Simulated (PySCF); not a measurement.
# CS2 (SMILES S=C=S): B2PLYP/STO-3G

What is the vertical ionisation energy of CS2 at B2PLYP/STO-3G? Input form: a Python script.

The calculation is run with PySCF 2.14.0.

8 further runs of the same task are left out: 1 that didn't finish, 7 set aside as unsound or not needed.

**What is known from experiment.**

Electron diffraction from laser-aligned molecules in a helium-seeded jet, at a rotational temperature near 30 K, gives a C–S distance of $1.53 \pm 0.03$ Å and an S–S distance of $3.11 \pm 0.03$ Å, consistent with the electronic ground state [1]. Twice the first equals the second within the errors, as a linear molecule requires.

Infrared spectroscopy places the antisymmetric stretch of $^{13}\mathrm{CS_2}$, formed in an irradiated ice of $^{13}\mathrm{C}^{18}\mathrm{O}$ and $\mathrm{CS_2}$ at 7 K, at $1468\ \mathrm{cm^{-1}}$ [2]. The heavier carbon alone lowers this mode by roughly $50\ \mathrm{cm^{-1}}$.

Ultraviolet absorption of jet-cooled vapour, quoted from earlier work, gives $392\ \mathrm{cm^{-1}}$ for the symmetric stretch and $426\ \mathrm{cm^{-1}}$ for the bend of the bent excited state $^1B_2(^1\Sigma_u^+)$ [3]. Quantum beats in time-resolved photoelectron imaging give level spacings of $386 \pm 17$ and $424 \pm 17\ \mathrm{cm^{-1}}$ for the same modes [3], in agreement with absorption. An earlier two-photon study put the antisymmetric stretch of this state at $1567\ \mathrm{cm^{-1}}$ [3]. This value needs caution: the same band was not observed in one-photon absorption, and it exceeds the ground-state value although excitation weakens the bonds.

Hard X-ray photoelectron spectroscopy of the gas reaches states with two 1s holes on one atom and an electron promoted to an empty orbital. Relative to the neutral ground state, a peak at about $639.0 \pm 0.7$ eV is essentially C $1s^{-2}(7\sigma_g^*)$, and one at about $5148.0 \pm 0.7$ eV is assigned to S $1s^{-2}(5\pi^*)$, though it may comprise two states [4]. For the sulphur state, relativity raises the energy by far more than the quoted uncertainty.

Sources

[1] "Imaging of Alignment, Deformation and Dissociation of CS2 Molecules using Ultrafast Electron Diffraction" (2014, arXiv:1410.6429)
[2] "Ice origins of OCS and chemistry of CS2-bearing ice mantles" (2024, arXiv:2410.07736)
[3] "Excited-State Dynamics of CS2 Studied by Photoelectron Imaging with a Time Resolution of 22 fs" (2011, doi:10.1002/asia.201100458)
[4] "Cationic double K-hole pre-edge states of CS2 and SF6" (2017, doi:10.1038/s41598-017-13607-6)

The runs below aren't set against these values.

## (1) The system as given

CS2: 3 atoms, total charge 0, spin state singlet. As SMILES, `S=C=S`. Geometry: relaxed at PBE0-D4/def2-TZVP.

Bond lengths: S1–C2 1.548 Å, C2–S3 1.548 Å. Angles: S1–C2–S3 180.0°.

## (2) A single-point energy at B2PLYP/STO-3G

calc.py

```python
from pyscf import gto, dft, mp

mol = gto.Mole()
mol.atom = '''
S      2.564358    -0.294797     1.377799
C      0.000000     0.000000     0.000000
S     -2.564358     0.294797    -1.377799
'''
mol.verbose = 4
mol.unit = 'bohr'
mol.spin = 0
mol.max_memory = 1860
mol.basis = 'sto-3g'
mol.charge = 0
mol.build()

myscf = dft.RKS(mol, xc='0.53*HF + 0.47*B88, 0.73*LYP')
myscf.grids.level = 5
myscf.conv_tol = 1e-10
myscf.kernel()
if not myscf.converged:
    myscf = myscf.newton().run(myscf.mo_coeff, myscf.mo_occ)

pt = mp.MP2(myscf, frozen=11).run()
energy = myscf.e_tot + 0.27 * pt.e_corr
print('PT2 part  %.8f' % (0.27 * pt.e_corr))
print('E = %.10f Eh' % energy)
```

On the command line:

```sh
$ OMP_NUM_THREADS=1 python calc.py
```

What it wrote:

```text
PySCF version 2.14.0

[INPUT] num. atoms = 3
[INPUT] num. electrons = 38
[INPUT] charge = 0
[INPUT] spin (= nelec alpha-beta = 2S) = 0
[INPUT] symmetry False subgroup None
[INPUT] Mole.unit = bohr
[INPUT] Symbol           X                Y                Z      unit          X                Y                Z       unit  Magmom
[INPUT]  1 S      1.356999814240  -0.155999854248   0.729099832028 AA    2.564358000000  -0.294797000000   1.377799000000 Bohr   0.0
[INPUT]  2 C      0.000000000000   0.000000000000   0.000000000000 AA    0.000000000000   0.000000000000   0.000000000000 Bohr   0.0
[INPUT]  3 S     -1.356999814240   0.155999854248  -0.729099832028 AA   -2.564358000000   0.294797000000  -1.377799000000 Bohr   0.0

nuclear repulsion = 109.36629156166
number of shells = 13
number of NR pGTOs = 69
number of NR cGTOs = 23
basis = sto-3g
ecp = {}

******** <class 'pyscf.dft.rks.RKS'> ********
method = RKS
initial guess = minao
damping factor = 0
level_shift factor = 0
DIIS = <class 'pyscf.scf.diis.CDIIS'>
diis_start_cycle = 1
diis_space = 8
diis_damp = 0
SCF conv_tol = 1e-10
SCF conv_tol_grad = None
SCF max_cycles = 50
direct_scf = True
direct_scf_tol = 1e-13
XC library pyscf.dft.libxc version 7.0.0
    S. Lehtola, C. Steigemann, M. J.T. Oliveira, and M. A.L. Marques.,  SoftwareX 7, 1–5 (2018)
XC functionals = 0.53*HF + 0.47*B88, 0.73*LYP
    A. D. Becke.,  Phys. Rev. A 38, 3098 (1988)
    C. Lee, W. Yang, and R. G. Parr.,  Phys. Rev. B 37, 785 (1988)
    B. Miehlich, A. Savin, H. Stoll, and H. Preuss.,  Chem. Phys. Lett. 157, 200 (1989)
radial grids:
    Treutler-Ahlrichs [JCP 102, 346 (1995); DOI:10.1063/1.469408] (M4) radial grids

becke partition: Becke, JCP 88, 2547 (1988); DOI:10.1063/1.454033
pruning grids: <function nwchem_prune>
grids dens level: 5
symmetrized grids: False
atomic radii adjust function: <function treutler_atomic_radii_adjust>
small_rho_cutoff = 0
Set gradient conv threshold to 1e-05
Initial guess from minao.
tot grids = 129080
init E= -824.81024850515
  HOMO = -0.255561611843717  LUMO = 0.0248578353350935  gap/eV = 7.63060
cycle= 1 E= -824.704203788858  delta_E= 0.106  |g|= 0.464  |ddm|= 2.93
  HOMO = -0.172176383381922  LUMO = 0.0879980606913333  gap/eV = 7.07971
cycle= 2 E= -824.633378306655  delta_E= 0.0708  |g|= 0.666  |ddm|= 1.39
  HOMO = -0.179232337846161  LUMO = 0.151306057073676  gap/eV = 8.99441
cycle= 3 E= -824.770942031229  delta_E= -0.138  |g|= 0.0121  |ddm|= 0.844
  HOMO = -0.179265706718003  LUMO = 0.152660879603586  gap/eV = 9.03218
cycle= 4 E= -824.770995362096  delta_E= -5.33e-05  |g|= 0.000168  |ddm|= 0.0229
  HOMO = -0.179253645357215  LUMO = 0.152374696578794  gap/eV = 9.02407
cycle= 5 E= -824.770995374615  delta_E= -1.25e-08  |g|= 1.75e-05  |ddm|= 0.000477
  HOMO = -0.179251421971514  LUMO = 0.152372911010413  gap/eV = 9.02396
cycle= 6 E= -824.770995374702  delta_E= -8.67e-11  |g|= 1.31e-06  |ddm|= 2.17e-05
  HOMO = -0.179251392942871  LUMO = 0.152373304878266  gap/eV = 9.02397
Extra cycle  E= -824.770995374701  delta_E= 1.48e-12  |g|= 1.41e-06  |ddm|= 3.6e-06
converged SCF energy = -824.770995374701

******** <class 'pyscf.mp.mp2.RMP2'> ********
nocc = 8, nmo = 12
frozen orbitals 11
E(RMP2) = -825.007535109068  E_corr = -0.236539734367784
E(SCS-RMP2) = -824.998158572384  E_corr = -0.227163197683028
E_corr(same-spin) = -0.0654051733365153
E_corr(oppo-spin) = -0.171134561031269
PT2 part  -0.06386573
E = -824.8348611030 Eh
```

Wall time 2.2 s (1 thread of Arm Neoverse V1, shared host); peak memory 0.21 GiB.

## (3) The doublet cation, same level

geometry.xyz

```xyz
3
CS2
S      1.357000    -0.156000     0.729100
C      0.000000     0.000000     0.000000
S     -1.357000     0.156000    -0.729100
```

input.py

```python
from pyscf import gto, dft, mp

molecule = gto.Mole()
molecule.atom = 'geometry.xyz'
molecule.max_memory = 1860
molecule.spin = 1
molecule.basis = 'sto-3g'
molecule.charge = 1
molecule.verbose = 3
molecule.build()

mf = dft.UKS(molecule, xc='0.53*HF + 0.47*B88, 0.73*LYP')
mf.grids.level = 5
mf.conv_tol = 1e-10
mf.kernel()
if not mf.converged:
    mf = mf.newton().run(mf.mo_coeff, mf.mo_occ)

pt = mp.MP2(mf, frozen=11).run()
energy = mf.e_tot + 0.27 * pt.e_corr
print('PT2 part  %.8f' % (0.27 * pt.e_corr))
print('E(%s) = %.9f' % ('B2PLYP', energy))
```

On the command line:

```sh
$ OMP_NUM_THREADS=1 python input.py
```

What it wrote:

```text
WARN: HOMO -0.255561600315175 >= LUMO -0.255561600315164

converged SCF energy = -824.529344994217  <S^2> = 0.87262127  2S+1 = 2.1190765
E(UMP2) = -824.730070026496  E_corr = -0.200725032279083
E(SCS-UMP2) = -824.722593456532  E_corr = -0.193248462314469
PT2 part  -0.05419576
E(B2PLYP) = -824.583540753
```

Wall time 4.8 s (1 thread of Arm Neoverse V1, shared host); peak memory 0.22 GiB.

## (4) Outcome

At B2PLYP/STO-3G, 11 core orbitals frozen:

| quantity | value |
| --- | --- |
| singlet CS2: total energy | -824.83486 Eh |
| singlet CS2: dipole moment (SCF part) | 0.00 D |
| singlet CS2: HOMO energy (SCF part's orbitals) | -4.88 eV |
| singlet CS2: LUMO energy (SCF part's orbitals) | 4.15 eV |
| singlet CS2: HOMO–LUMO gap (SCF part's orbitals) | 9.02 eV |
| doublet cation: total energy | -824.58354 Eh |
| doublet cation: HOMO energy (SCF part's orbitals) (highest over α and β) | -13.25 eV |
| doublet cation: LUMO energy (SCF part's orbitals) (lowest over α and β) | -8.27 eV |
| doublet cation: ⟨S²⟩ | 0.873 |
| vertical ionisation energy (to the doublet cation) | 6.839 eV |

What this shows: The vertical ionisation energy comes to 6.84 eV (660 kJ/mol). −ε(HOMO) before ionisation, 4.88 eV, is 1.96 eV below this ionisation energy. In a minimal basis such a difference can be off by several eV, whatever the method. Mulliken charges (singlet CS2) run from -0.29 on C2 to +0.14 on S1. ⟨S²⟩ (doublet cation) is 0.87 where a pure doublet has 0.75: the reference is spin-contaminated.
